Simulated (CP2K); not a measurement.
# HF/def2-SVP run of C3H6O (propylene oxide)

Aim: the vertical singlet–triplet gap of C3H6O (propylene oxide) at HF/def2-SVP, from 2 runs. 

Program for the calculation: CP2K 2026.2.

**Experimental background.**

From NIST CCCBDB, for the gas: dipole moment 2.01 D.

The results are compared with them further down.

**1. Starting point**

C3H6O: 10 atoms, total charge 0, spin state singlet. As SMILES, `CC1CO1`. Geometry: relaxed at PBE0-D4/def2-TZVP.

Bond lengths: C1–C2 1.495 Å, C2–C3 1.459 Å, C2–O4 1.420 Å, C3–O4 1.418 Å, C1–H5 1.091 Å, C1–H6 1.093 Å, C1–H7 1.093 Å, C2–H8 1.090 Å, C3–H9 1.088 Å, C3–H10 1.087 Å. Some angles: C1–C2–C3 122.2°, C1–C2–O4 116.7°, C3–C2–O4 59.0°, C2–C3–O4 59.1°, C2–O4–C3 61.9°, C1–C2–H8 115.7°, C3–C2–H8 117.1°, O4–C2–H8 113.3°, C2–C1–H5 110.5°, C2–C1–H6 110.6°.

**2. The energy at HF/def2-SVP**

Input file molecule.xyz:

```xyz
10

C      0.210800     0.403200    -1.162600
C      0.448800    -0.233800     0.169000
C     -0.546800    -0.202400     1.234900
O     -0.330600    -1.380700     0.475800
H     -0.858600     0.462700    -1.372600
H      0.629100     1.412900    -1.185300
H      0.685000    -0.176600    -1.958300
H      1.492600    -0.328400     0.468200
H     -1.496300     0.297800     1.056000
H     -0.234000    -0.254600     2.274900
```

Input file molecule.inp:

```
&GLOBAL
 PROJECT_NAME molecule
 RUN_TYPE ENERGY
 PRINT_LEVEL MEDIUM
&END GLOBAL

&FORCE_EVAL
 METHOD Quickstep
 &DFT
  BASIS_SET_FILE_NAME ./def2_svp.basis
  POTENTIAL_FILE_NAME POTENTIAL
  CHARGE 0
  MULTIPLICITY 1
  &QS
   METHOD GAPW
   EPS_DEFAULT 1.0E-10
  &END QS
  # plane-wave cutoff in Ry
  &MGRID
   CUTOFF 280
   REL_CUTOFF 50
   NGRIDS 4
  &END MGRID
  # cluster boundary conditions
  &POISSON
   PERIODIC NONE
   POISSON_SOLVER MULTIPOLE
  &END POISSON
  # self-consistent field
  &SCF
   SCF_GUESS ATOMIC
   EPS_SCF 1.0E-07
   MAX_SCF 80
   ADDED_MOS 3
   &DIAGONALIZATION
    ALGORITHM STANDARD
   &END DIAGONALIZATION
   &MIXING
    METHOD DIRECT_P_MIXING
    ALPHA 0.4
   &END MIXING
  &END SCF
  # exchange and correlation
  &XC
   &XC_FUNCTIONAL NONE
   &END XC_FUNCTIONAL
   # exact exchange
   &HF
    FRACTION 1
    &SCREENING
     EPS_SCHWARZ 1.0E-10
     SCREEN_ON_INITIAL_P F
    &END SCREENING
    &INTERACTION_POTENTIAL
     POTENTIAL_TYPE COULOMB
    &END INTERACTION_POTENTIAL
    &MEMORY
     MAX_MEMORY 1050
    &END MEMORY
   &END HF
  &END XC
  &PRINT
   &MOMENTS
    PERIODIC F
    REFERENCE COM
    MAX_MOMENT 1
   &END MOMENTS
   &MO ON
    ENERGIES T
    OCCUPATION_NUMBERS T
    NDIGITS 6
    &EACH
     QS_SCF 0
    &END EACH
    ADD_LAST NUMERIC
   &END MO
   &LOWDIN ON
   &END LOWDIN
   &HIRSHFELD OFF
   &END HIRSHFELD
   &MO_MOLDEN ON
    NDIGITS 8
   &END MO_MOLDEN
  &END PRINT
 &END DFT
 # atoms, cell and kinds
 &SUBSYS
  # vacuum box
  &CELL
   ABC [angstrom] 10 9.8 11.2
   PERIODIC NONE
  &END CELL
  &TOPOLOGY
   COORD_FILE_NAME molecule.xyz
   COORD_FILE_FORMAT XYZ
   &CENTER_COORDINATES
   &END CENTER_COORDINATES
  &END TOPOLOGY
  &KIND C
   BASIS_SET def2-SVP
   POTENTIAL ALL
   LEBEDEV_GRID 194
   RADIAL_GRID 100
  &END KIND
  &KIND O
   BASIS_SET def2-SVP
   POTENTIAL ALL
   LEBEDEV_GRID 194
   RADIAL_GRID 100
  &END KIND
  &KIND H
   BASIS_SET def2-SVP
   POTENTIAL ALL
   LEBEDEV_GRID 194
   RADIAL_GRID 100
  &END KIND
 &END SUBSYS
&END FORCE_EVAL
```

Command:

```console
$ OMP_NUM_THREADS=1 cp2k.psmp -i molecule.inp -o molecule.out
```

What it wrote:

```text
CP2K| version string:                                       CP2K version 2026.2
[...]
 GLOBAL| Method name                                                        CP2K
[...]
 GLOBAL| Run type                                                         ENERGY
[...]
 DFT| Spin restricted Kohn-Sham (RKS) calculation                            RKS
 DFT| Multiplicity                                                             1
[...]
 DFT| Charge                                                                   0
[...]
 QS| Method:                                                                GAPW
[...]
 QS| Density cutoff [a.u.]:                                                140.0
[...]
 QS| Relative density cutoff [a.u.]:                                        25.0
[...]
                             - Atoms:                                         10
[...]
                             - Spherical basis functions:                     86
[...]
 Number of electrons:                                                         32
[...]
     1 P_Mix/Diag. 0.40E+00    2.1     0.45311324      -193.3645239159 -1.93E+02
[...]
    17 DIIS/Diag.  0.84E-07    0.5     0.00000004      -191.7650024646 -1.42E-13
  *** SCF run converged in    17 steps ***
[...]
  Overlap energy of the core charge distribution:               0.00000565737421
  Self energy of the core charge distribution:               -168.71120383823850
  Core Hamiltonian energy:                                    -25.37732337891223
  Hartree energy:                                              60.13554949295897
  Exchange-correlation energy:                                  0.00000000000000
  Hartree-Fock Exchange energy:                               -25.91386606249680
[...]
                     Mulliken Population Analysis
 #  Atom  Element  Kind  Atomic population                           Net charge
       1     C        1          5.975219                              0.024781
       2     C        1          5.983807                              0.016193
       3     C        1          5.793375                              0.206625
       4     O        2          8.504377                             -0.504377
       5     H        3          0.966266                              0.033734
       6     H        3          0.961654                              0.038346
       7     H        3          0.954336                              0.045664
       8     H        3          0.952534                              0.047466
       9     H        3          0.957538                              0.042462
      10     H        3          0.950895                              0.049105
 # Total charge                             32.000000                 -0.000000
[...]
  Dipole moment [Debye]
    X=  0.5822701E+00 Y=  0.2304825E+01 Z=  0.2015270E+00  Total=      2.3857640
 ENERGY| Total FORCE_EVAL ( QS ) energy [hartree]           -191.765002464566834
[...]
```

Wall time 9.9 s (1 thread of Arm Neoverse V2, shared host); peak memory 0.58 GiB.

**3. The triplet at the same level**

Input file run.inp:

```
&GLOBAL
   PROJECT_NAME run
   RUN_TYPE ENERGY
   PRINT_LEVEL MEDIUM
&END GLOBAL

&FORCE_EVAL
   METHOD QS
   &DFT
      BASIS_SET_FILE_NAME ./def2_svp.basis
      POTENTIAL_FILE_NAME POTENTIAL
      MULTIPLICITY 3
      UNRESTRICTED_KOHN_SHAM T
      ! Quickstep
      &QS
         METHOD GAPW
         EPS_DEFAULT 1.0E-10
      &END QS
      &MGRID
         CUTOFF 280
         REL_CUTOFF 50
         NGRIDS 4
      &END MGRID
      ! cluster boundary conditions
      &POISSON
         PERIODIC NONE
         POISSON_SOLVER MULTIPOLE
      &END POISSON
      &SCF
         SCF_GUESS ATOMIC
         EPS_SCF 1.0E-06
         MAX_SCF 40
         &OT
            MINIMIZER DIIS
            PRECONDITIONER FULL_ALL
         &END OT
         &OUTER_SCF
            EPS_SCF 1.0E-06
            MAX_SCF 8
         &END OUTER_SCF
      &END SCF
      ! functional
      &XC
         &XC_FUNCTIONAL NONE
         &END XC_FUNCTIONAL
         ! exact exchange
         &HF
            FRACTION 1
            &SCREENING
               EPS_SCHWARZ 1.0E-10
            &END SCREENING
            &MEMORY
               MAX_MEMORY 1050
            &END MEMORY
         &END HF
      &END XC
      &PRINT
         &MOMENTS
            PERIODIC F
            REFERENCE COM
            MAX_MOMENT 1
         &END MOMENTS
         &MO_CUBES
            NLUMO 5
            NHOMO -1
            WRITE_CUBE F
         &END MO_CUBES
         &LOWDIN ON
         &END LOWDIN
         &HIRSHFELD OFF
         &END HIRSHFELD
      &END PRINT
   &END DFT
   &SUBSYS
      ! box in angstrom
      &CELL
         ABC 10 9.8 11.2
         PERIODIC NONE
      &END CELL
      &COORD
         C      0.210800     0.403200    -1.162600
         C      0.448800    -0.233800     0.169000
         C     -0.546800    -0.202400     1.234900
         O     -0.330600    -1.380700     0.475800
         H     -0.858600     0.462700    -1.372600
         H      0.629100     1.412900    -1.185300
         H      0.685000    -0.176600    -1.958300
         H      1.492600    -0.328400     0.468200
         H     -1.496300     0.297800     1.056000
         H     -0.234000    -0.254600     2.274900
      &END COORD
      &TOPOLOGY
         &CENTER_COORDINATES
         &END CENTER_COORDINATES
      &END TOPOLOGY
      &KIND C
         BASIS_SET def2-SVP
         POTENTIAL ALL
         LEBEDEV_GRID 194
         RADIAL_GRID 100
      &END KIND
      &KIND O
         BASIS_SET def2-SVP
         POTENTIAL ALL
         LEBEDEV_GRID 194
         RADIAL_GRID 100
      &END KIND
      &KIND H
         BASIS_SET def2-SVP
         POTENTIAL ALL
         LEBEDEV_GRID 194
         RADIAL_GRID 100
      &END KIND
   &END SUBSYS
&END FORCE_EVAL
```

Command:

```console
$ OMP_NUM_THREADS=1 cp2k.psmp -i run.inp > run.out 2>&1
```

What it wrote, shortened:

```text
CP2K| version string:                                       CP2K version 2026.2
[...]
 GLOBAL| Method name                                                        CP2K
[...]
 GLOBAL| Run type                                                         ENERGY
[...]
 DFT| Spin unrestricted (spin-polarized) Kohn-Sham calculation               UKS
 DFT| Multiplicity                                                             3
[...]
 DFT| Charge                                                                   0
[...]
 QS| Method:                                                                GAPW
[...]
 QS| Density cutoff [a.u.]:                                                140.0
[...]
 QS| Relative density cutoff [a.u.]:                                        25.0
[...]
                             - Atoms:                                         10
[...]
                             - Spherical basis functions:                     86
[...]
 Number of electrons:                                                         17
[...]
     1 OT DIIS     0.15E+00    2.3     0.20347203      -174.6340573157 -1.75E+02
[...]
    29 OT DIIS     0.15E+00    0.7     0.00000078      -191.4722262257 -3.27E-09
  *** SCF run converged in    29 steps ***
[...]
  Overlap energy of the core charge distribution:               0.00000565737421
  Self energy of the core charge distribution:               -168.71120383823850
  Core Hamiltonian energy:                                    -24.98686086187168
  Hartree energy:                                              60.02491152981865
  Exchange-correlation energy:                                  0.00000000000000
  Hartree-Fock Exchange energy:                               -25.94469970597817
[...]
                     Mulliken Population Analysis
 #  Atom  Element  Kind  Atomic population (alpha,beta) Net charge  Spin moment
       1     C        1         3.000238     2.971686     0.028076     0.028552
       2     C        1         3.003033     3.081747    -0.084780    -0.078713
       3     C        1         3.673747     2.660376    -0.334123     1.013371
       4     O        2         4.526709     3.470107     0.003185     1.056602
[...]
  Dipole moment [Debye]
    X=  0.1469096E+01 Y=  0.1664377E+00 Z= -0.1688423E+01  Total=      2.2442630
[...]
 HOMO - LUMO gap [eV] :   13.201739
 ENERGY| Total FORCE_EVAL ( QS ) energy [hartree]           -191.472226225702656
[...]
```

It took 54 s on 1 thread of Arm Neoverse V2, shared host; peak memory 0.61 GiB.

**4. Results**

At HF/def2-SVP:

```
                                        quantity          value
                           singlet: total energy  -191.76500 Eh
                          singlet: dipole moment         2.39 D
                            singlet: HOMO energy      -11.83 eV
                            singlet: LUMO energy        5.04 eV
                          singlet: HOMO–LUMO gap       16.87 eV
                           triplet: total energy  -191.47223 Eh
                          triplet: dipole moment         2.24 D
     triplet: HOMO energy (highest over α and β)       -2.42 eV
      triplet: LUMO energy (lowest over α and β)        1.52 eV
                                   triplet: ⟨S²⟩          2.016
vertical energy of the triplet above the singlet       7.967 eV
```

What this shows: At this shape the triplet lies 7.97 eV (769 kJ/mol) above the singlet. At HF/def2-SVP: Experiment gives 2.01 D for the dipole moment (NIST CCCBDB), so the computed value is 0.38 D (19 %) too high.
